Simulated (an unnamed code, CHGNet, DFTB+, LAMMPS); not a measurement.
**hcp Co, cohesive energy**

Reference value: 4.47 eV/atom (measured, finite-temperature (and zero-point) corrections as in the cited sets; as tabulated in Jana et al. (2018), arXiv:1807.00350).

```csv
level (code),value (eV/atom),cell (Å³/atom)
Lennard-Jones uff-vdw (LAMMPS),0.01,15.37
GFN1-xTB (DFTB+),2.68,10.35
CHGNet-r²SCAN (CHGNet),(withheld),10.65
LDA (unnamed code),6.67,10.01
PBE (unnamed code),5.02,10.86
PBEsol (unnamed code),(withheld),10.37
r²SCAN (unnamed code),(withheld),10.64
HSE06 (unnamed code),3.14,11.98
PBE0 (unnamed code),3.31,11.81
```

**Question.** Complete the blanks.

**Answer.** 
- CHGNet-r²SCAN (CHGNet), value (eV/atom): 2.18
- PBEsol (unnamed code), value (eV/atom): 5.84
- r²SCAN (unnamed code), value (eV/atom): 4.70

Errors against the reference: Lennard-Jones uff-vdw -4.46 eV/atom, GFN1-xTB -1.79 eV/atom, CHGNet-r²SCAN -2.29 eV/atom, LDA +2.20 eV/atom, PBE +0.55 eV/atom, PBEsol +1.37 eV/atom, r²SCAN +0.23 eV/atom, HSE06 -1.33 eV/atom, PBE0 -1.16 eV/atom.

Leaving aside Lennard-Jones uff-vdw, GFN1-xTB, CHGNet-r²SCAN, which can be fitted to such values or carry a doubt: Closest of these to the reference: r²SCAN (+0.23 eV/atom). LDA (+2.20 eV/atom) lies farthest from it. No level tried lands within 0.1 eV/atom. Even the nearest is off by 0.23 eV/atom. LDA's large miss is its usual overbinding.

Spin-polarised runs: LDA (parallel moments), PBE (parallel moments), PBEsol (parallel moments), r²SCAN (parallel moments), HSE06 (parallel moments), PBE0 (parallel moments). Lennard-Jones uff-vdw: this is a force field's van der Waals term alone, without bonds or charges. GFN1-xTB: the free atoms are run in the same model without spin. GFN1-xTB: the method was fitted mainly to molecules. CHGNet-r²SCAN: free atoms can lie outside what these potentials were trained on. HSE06, PBE0: the free atom's electronic state is in doubt, and so is the crystal's. Its cell is stretched along c (4.45 Å in HSE06 and 4.42 Å in PBE0, against 4.03 Å in PBE) and its moments are high (2.2 μB per atom, against 1.7 μB in PBE), which can come from a higher magnetic state or the coarser k mesh. These two rows' energies and cells are thus no fair test of hybrids. Each level is taken at its own relaxed cell. Cutoffs and k meshes differ between the levels. The unnamed code's density-functional and Hartree–Fock values are scalar-relativistic unless marked +SOC, with PAW data made under PBE.

Machine-learned potentials (CHGNet-r²SCAN) are trained on DFT data, which may include these solids.

Differences are worked out from the printed values.
